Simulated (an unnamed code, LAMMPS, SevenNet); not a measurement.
Rutile GeO2: properties by level of theory

Reference values: lattice constant a 4.397 Å (measured, temperature not stated, no zero-point or thermal correction; as tabulated in Saito and Ono (2011), arXiv:1008.4998); lattice parameter c 2.862 Å (measured, room temperature, no zero-point or thermal correction; as tabulated in Hiroi (2015), arXiv:1503.02262).

| level (code) | equilibrium lattice constant a (Å) | lattice parameter c (Å) |
|---|---|---|
| ionic model lewis1985b (shell model, LAMMPS) | 4.236 | 3.039 |
| SevenNet-l3i5 | 4.480 | 2.908 |
| PBE-D3(BJ) (unnamed code) | 4.453 | 2.899 |
| PBE-D4 (unnamed code) | 4.448 | 2.898 |

Differences from the reference values (errors of the level alone only where the reference is corrected to a static lattice):

```json
[
 {"level": "ionic model lewis1985b", "lattice constant a (%)": "-3.66", "lattice parameter c (%)": "+6.18"},
 {"level": "SevenNet-l3i5", "lattice constant a (%)": "+1.89", "lattice parameter c (%)": "+1.61"},
 {"level": "PBE-D3(BJ)", "lattice constant a (%)": "+1.27", "lattice parameter c (%)": "+1.29"},
 {"level": "PBE-D4", "lattice constant a (%)": "+1.16", "lattice parameter c (%)": "+1.26"}
]
```

Nearest: lattice constant a, not ranked (reference at room or unstated temperature); lattice parameter c, not ranked (reference at room or unstated temperature). Empirical potentials aren't ranked on values they can be fitted to.

Empirical potentials (ionic model lewis1985b) are fitted to chosen data: where that held the value shown, agreement is built in, and what lay outside the fit can be far off. Machine-learned potentials (SevenNet-l3i5) are trained on DFT data: a solid inside that data is no test of them.

The unnamed code's density-functional and Hartree–Fock values are scalar-relativistic unless marked +SOC, with PAW data made under PBE.

Differences are worked out from the printed values.

The computed numbers hold no vibrational or temperature effects.

The unnamed code is a program for electronic structure.
